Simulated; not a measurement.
**AlSiH4 (doublet): one geometry, many settings at distance Al1–H4 along a hydrogen transfer = 1.719 Å**

What do other methods and options give for AlSiH4 (doublet) at this geometry, and how long do they take?

Method: the settings change from run to run; program: unnamed code, Gaussian basis.

9 further runs of the same task are left out: 2 for a mislabelled method, 4 that didn't finish, 3 set aside as unsound or not needed.

## Step 1: The system

The geometry derives from fragments relaxed apart (PBE0/def2-TZVP) and kept rigid, so it is no stationary point. A hydrogen atom is moved between rigid fragments.

6 atoms, charge 0, spin multiplicity 2.

Atoms are counted from 1 here; the program's logs count them from 0.

Bond lengths: Al1–H2 1.586 Å, Al1–H3 1.586 Å, Al1–H4 1.719 Å, Si5–H6 1.532 Å. Angles: H2–Al1–H3 120.0°, H2–Al1–H4 120.0°, H3–Al1–H4 120.0°.

As a file:

```xyz
6
AlH4Si
Al   -1.7281    0.0252    0.0000
H    -2.5210    1.3986    0.0000
H    -2.5210   -1.3482    0.0000
H    -0.0091    0.0252    0.0000
Si    1.7639    0.0252    0.0000
H     2.1603   -1.4543    0.0000
```

## Step 2: MP2 on ROHF/cc-pVDZ

in.yaml

```yaml
crystal:
  periodic: [false, false, false]
  atoms:
    - {symbol: Al, position_ang: [-1.728091, 0.025233, 0.000000]}
    - {symbol: H, position_ang: [-2.521014, 1.398618, 0.000000]}
    - {symbol: H, position_ang: [-2.521015, -1.348151, 0.000000]}
    - {symbol: H, position_ang: [-0.009091, 0.025233, 0.000000]}
    - {symbol: Si, position_ang: [1.763909, 0.025233, 0.000000]}
    - {symbol: H, position_ang: [2.160344, -1.454280, 0.000000]}
basis:
  gaussian: {orbitals: cc-pVDZ}
magnetization: {spin_polarized: false, initial_magnetization: 1}
correlation: {method: mp2, electrons: outside_noble_gas}
```

Run with:

```console
> dft run in.yaml --threads 1 --pin off --events-out ev --progress --plain --max-ram 2393MiB
```

Log:

```text
Functional definition: HF
  name "HF"
  cite "Fock, Z. Phys. 61, 126 (1930) doi:10.1007/BF01340294"
  parent pbe
  exchange = exact_x
  correlation = 0
538 factors; integrals over basis functions are off by at most 1.7e-3 eV
mean field evaluation 1: about -14504.1888 eV, gradient 1.1e1 eV
mean field evaluation 2: about -14504.1905 eV, gradient 1.1e1 eV
mean field evaluation 4: about -14505.1356 eV, gradient 9.2e-1 eV
mean field evaluation 8: about -14505.1430 eV, gradient 9.2e-4 eV
mean field evaluation 16: about -14505.1340 eV, gradient 4.8e-1 eV
mean field -14505.14302506 eV, -533.0541742319 hartree, gradient 1.8e-6 eV, S^2 0.750000; 2 other end points of the search recorded, 0 dependent functions left out
mean field evaluation 32: about -14505.2565 eV, gradient 1.2e-1 eV
10 core orbitals not correlated: weight in the atoms' cores, before any rotation towards them, 1.000 or more for the frozen orbitals, at most 0.000 for the correlated occupied ones
reference -14505.14302506 eV, -533.0541742319 hartree; 6, 5 occupied and 40, 41 virtual orbitals, 538 factors
second order -4.22150527 eV of doubles, -0.06085422 eV of singles
Total energy: -14509.42538454 eV, -533.2115480403 hartree
```

Run time: 2.2 s. Hardware: 1 thread of Intel Xeon Platinum 8375C at 2.90GHz, shared host.

## Step 3: BCCD/STO-3G

Changes to in.yaml since step 2:

```diff
@@ -10,4 +10,7 @@
 basis:
-  gaussian: {orbitals: cc-pVDZ}
+  gaussian: {orbitals: STO-3G, point_charges: [{charge: -0.50, position_ang: [5.082, -0.900, -0.803]}]}
 magnetization: {spin_polarized: false, initial_magnetization: 1}
-correlation: {method: mp2, electrons: outside_noble_gas}
+hamiltonian: {xc: {name: PBE}}
+correlation: {method: bccd, electrons: outside_noble_gas}
+scf: {lower_state_search: full}
+output: {forces: true}
```

The command is unchanged.

Log (excerpt; [...] marks lines left out):

```text
Functional definition: PBE
  name "PBE"
  cite "Perdew, Burke & Ernzerhof, Phys. Rev. Lett. 77, 3865 (1996) doi:10.1103/PhysRevLett.77.3865"
  parent pbe
[...]
235 factors; integrals over basis functions are off by at most 8.4e-5 eV
[...]
mean field -14354.42008233 eV, -527.5152082501 hartree, gradient 2.0e-6 eV, S^2 0.750000; 11 other end points of the search recorded, 0 dependent functions left out
[...]
10 core orbitals not correlated: weight in the atoms' cores, before any rotation towards them, 0.999 or more for the frozen orbitals, at most 0.000 for the correlated occupied ones
reference -14332.75739149 eV, -526.7191190452 hartree; 6, 5 occupied and 6, 7 virtual orbitals, 235 factors
second order -1.96557728 eV of doubles, -0.46954703 eV of singles
cycle   1  -2.90029757 eV  change   -4.7e-1 eV  update   8.3e-2
[...]
cycle  26  -3.23357627 eV  change   -4.0e-9 eV  update   8.0e-8
[...]
Total energy: -14335.99096775 eV, -526.8379507813 hartree
Atom 0 at    -1.728091     0.025233     0.000000 Å, force     0.669272    -0.173286     0.001756 eV/Å
Atom 1 at    -2.521014     1.398618     0.000000 Å, force     0.859034    -1.374974     0.000121 eV/Å
Atom 2 at    -2.521015    -1.348151     0.000000 Å, force     0.817027     1.383026     0.000866 eV/Å
Atom 3 at    -0.009091     0.025233     0.000000 Å, force    -3.104428    -0.160257     0.004404 eV/Å
Atom 4 at     1.763909     0.025233     0.000000 Å, force     1.529072    -0.230371    -0.030233 eV/Å
Atom 5 at     2.160344    -1.454280     0.000000 Å, force    -0.779631     0.512353     0.022652 eV/Å
Dipole moment:    -0.318486     0.033115    -0.012137 e Å
```

Wall time 6 s (1 thread of Intel Xeon Platinum 8375C at 2.90GHz, shared host).

From the report: correlation -3.2336 eV; largest double amplitude 0.10.

## Step 4: BCCD(T) on ROHF/def2-mTZVP

Changes to in.yaml since step 3:

```diff
@@ -10,7 +10,5 @@
 basis:
-  gaussian: {orbitals: STO-3G, point_charges: [{charge: -0.50, position_ang: [5.082, -0.900, -0.803]}]}
+  gaussian: {orbitals: def2-mTZVP}
 magnetization: {spin_polarized: false, initial_magnetization: 1}
-hamiltonian: {xc: {name: PBE}}
-correlation: {method: bccd, electrons: outside_noble_gas}
-scf: {lower_state_search: full}
+correlation: {method: bccd_t, electrons: outside_noble_gas}
 output: {forces: true}
```

Same command.

Log (excerpt; [...] marks lines left out):

```text
Functional definition: HF
  name "HF"
  cite "Fock, Z. Phys. 61, 126 (1930) doi:10.1007/BF01340294"
  parent pbe
[...]
521 factors; integrals over basis functions are off by at most 7.4e-4 eV
[...]
mean field -14505.11706474 eV, -533.0532202078 hartree, gradient 2.3e-6 eV, S^2 0.750000; 5 other end points of the search recorded, 0 dependent functions left out
[...]
determinant -14505.11706474 eV, -533.0532202078 hartree, with singles and doubles -14509.26097299 eV, -533.2055060272 hartree
determinant -14503.68593310 eV, -533.0006270900 hartree, with singles and doubles -14508.00417213 eV, -533.1593194474 hartree
determinant -14502.82009032 eV, -532.9688079548 hartree, with singles and doubles -14507.39966727 eV, -533.1371043034 hartree
determinant -14502.34576992 eV, -532.9513770015 hartree, with singles and doubles -14506.69931877 eV, -533.1113669710 hartree
[...]
second order -3.08272092 eV of doubles, -0.05116276 eV of singles
cycle   1  -4.13932772 eV  change    2.8e-3 eV  update   5.4e-3
[...]
cycle  14  -4.13532467 eV  change    2.5e-8 eV  update   4.8e-7
perturbative correction -0.11131732 eV, -0.0040908361 hartree
[...]
Total energy: -14509.36370674 eV, -533.2092814226 hartree
Atom 0 at    -1.728091     0.025233     0.000000 Å, force     0.465683    -0.206653    -0.000000 eV/Å
Atom 1 at    -2.521014     1.398618     0.000000 Å, force     0.239439     0.121790     0.000000 eV/Å
Atom 2 at    -2.521015    -1.348151     0.000000 Å, force     0.142485    -0.095262    -0.000000 eV/Å
Atom 3 at    -0.009091     0.025233     0.000000 Å, force    -0.915382    -0.270932    -0.000000 eV/Å
Atom 4 at     1.763909     0.025233     0.000000 Å, force     0.636422     0.738236    -0.000000 eV/Å
Atom 5 at     2.160344    -1.454280     0.000000 Å, force    -0.568646    -0.287179    -0.000000 eV/Å
Dipole moment:    -0.658515    -0.033279    -0.000000 e Å
```

Run time: 16 s. Hardware: 1 thread of Intel Xeon Platinum 8375C at 2.90GHz, shared host.

From the report: correlation -4.2466 eV; largest double amplitude 0.06.

## Step 5: CCSD(T) on UHF/def2-SVP

Changes to in.yaml since step 4:

```diff
@@ -10,5 +10,8 @@
 basis:
-  gaussian: {orbitals: def2-mTZVP}
-magnetization: {spin_polarized: false, initial_magnetization: 1}
-correlation: {method: bccd_t, electrons: outside_noble_gas}
+  gaussian: {orbitals: def2-SVP, fitting: {mean_field: def2-universal-jkfit}}
+magnetization: {spin_polarized: true, initial_magnetization: 1}
+hamiltonian: {pseudopotentials: {relativity: scalar}}
+correlation: {method: ccsd_t, electrons: outside_noble_gas}
+accuracy: high
+scf: {lower_state_search: full}
 output: {forces: true}
```

Launched as before.

Log (excerpt; [...] marks lines left out):

```text
Functional definition: HF
  name "HF"
  cite "Fock, Z. Phys. 61, 126 (1930) doi:10.1007/BF01340294"
  parent pbe
[...]
328 factors; integrals over basis functions are off by at most 4.1e-1 eV
[...]
mean field -14526.23911099 eV, -533.8294410903 hartree, gradient 1.2e-8 eV, S^2 0.772139; 12 other end points of the search recorded, 0 dependent functions left out
determinant -14526.23911099 eV, -533.8294410903 hartree, with singles and doubles -14531.50215716 eV, -534.0228544696 hartree
determinant -14524.85859818 eV, -533.7787081805 hartree, with singles and doubles -14530.24974634 eV, -533.9768292210 hartree
determinant -14523.88198893 eV, -533.7428184525 hartree, with singles and doubles -14529.61077171 eV, -533.9533473363 hartree
determinant -14523.71094239 eV, -533.7365326080 hartree, with singles and doubles -14528.81966504 eV, -533.9242747025 hartree
[...]
second order -4.04817646 eV of doubles, -0.00000000 eV of singles
cycle   1  -5.26307764 eV  change   -3.1e-5 eV  update   2.0e-3
[...]
cycle  24  -5.26379142 eV  change   5.3e-10 eV  update  6.1e-10
perturbative correction -0.11863094 eV, -0.0043596066 hartree
[...]
Total energy: -14531.62153335 eV, -534.0272414638 hartree
Relativity: scalar
Atom 0 at    -1.728091     0.025233     0.000000 Å, force     0.453444    -0.219323     0.000000 eV/Å
Atom 1 at    -2.521014     1.398618     0.000000 Å, force     0.353477    -0.072741    -0.000000 eV/Å
Atom 2 at    -2.521015    -1.348151     0.000000 Å, force     0.258300     0.102591     0.000000 eV/Å
Atom 3 at    -0.009091     0.025233     0.000000 Å, force    -0.986008    -0.264744    -0.000000 eV/Å
Atom 4 at     1.763909     0.025233     0.000000 Å, force     0.532440     0.635067     0.000000 eV/Å
Atom 5 at     2.160344    -1.454280     0.000000 Å, force    -0.611654    -0.180851    -0.000000 eV/Å
Dipole moment:    -0.619328    -0.029593    -0.000000 e Å
```

Wall time 16 s (1 thread of Intel Xeon Platinum 8375C at 2.90GHz, shared host).

From the report: ⟨S²⟩ of the determinant 0.772 (pure doublet: 0.75); correlation -5.3824 eV; T1 0.024; largest double amplitude 0.06.

## Step 6: The runs in one table

Where basis and cores are those of an earlier UCCSDT(Q)/cc-pVDZ run (-14510.8308 eV), and the state is the same kind, the miss against it is given.

```tsv
level	correlated	functions	energy (eV)	from UCCSDT(Q) (meV)	time
MP2 on ROHF/cc-pVDZ	outside noble gas	56	-14509.4254	1405.4	2.2 s
BCCD/STO-3G (beside a point charge, on PBE orbitals)	outside noble gas	22	-14335.9910		6 s
BCCD(T) on ROHF/def2-mTZVP	outside noble gas	56	-14509.3637		16 s
CCSD(T) on UHF/def2-SVP (relativity set)	outside noble gas	56	-14531.6215		16 s
```

## Step 7: What came out

| quantity | value |
| --- | --- |
| runs | 4 |
| quickest | MP2 on ROHF/cc-pVDZ, 2.2 s |
| slowest | CCSD(T) on UHF/def2-SVP (relativity set), 16 s |

Total energies in different bases, with other cores or another treatment of relativity can't be set against each other. CCSD(T) on UHF/def2-SVP (relativity set) took 7 times as long as MP2 on ROHF/cc-pVDZ; the jobs differ in more than the method.
